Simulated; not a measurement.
In DFT-r²SCAN+D4 with PAW potentials, Bi₂Se₃ in the trigonal phase (R-3m; Bi on 6c, Se on 3a, Se on 6c) relaxes to a = 4.149 Å, c = 29.480 Å. Bi has 6 nearest neighbours from 2.85 Å (octahedral); Se on 3a has 6 nearest neighbours from 3.08 Å (octahedral); Se on 6c has 3 nearest neighbours from 2.85 Å (trigonal pyramidal). Its formation energy from the elements is -0.44 eV/atom, with no fitted shifts.

The Kohn–Sham gap is 0.68 eV (direct). The valence maximum lies at Γ and the conduction minimum at Γ. The screened hybrid HSE06 puts the gap at 0.85 eV. Gap from r²SCAN+D4 with spin–orbit coupling: 0.03 eV. The electron mass is 0.11, 0.11, 0.56 mₑ (principal values). The hole mass is 0.30, 0.30, 0.44 mₑ (principal values).

The bulk modulus is 25.6 GPa. The relaxed-ion elastic constants in GPa are C11 = 83.4, C12 = 23.8, C13 = 17.1, C14 = -8.2, C33 = 31.6, C44 = 16.1. The elastic constants imply a Debye temperature near 173 K. Bader charges are Bi +1.11, Se -0.90 to -0.66 e.

Measured, for comparison: gap (eV) 0.30 [temperature not stated; as given in Sudong Park, Byungki Ryu, Journal of the Korean Physical Society (2016), arXiv:1610.06451] against 0.68 (0.03 with spin–orbit coupling); HSE06 0.85; a (Å) 4.143 [temperature not stated; as given in Xin Luo, Michael B. Sullivan, Su Ying Quek, Physical Review B (2012), arXiv:1308.1523] against 4.149; c (Å) 28.636 [temperature not stated; as given in Xin Luo, Michael B. Sullivan, Su Ying Quek, Physical Review B (2012), arXiv:1308.1523] against 29.480. The calculation is for a static lattice.

The cell was relaxed with r²SCAN+D4 under the symmetry of its start. The references are the lowest solids computed at this level, not always the standard phases. Scalar-relativistic: spin–orbit coupling is off unless named, which matters more the heavier the elements.

Potentials: the later of the program's two PAW sets.
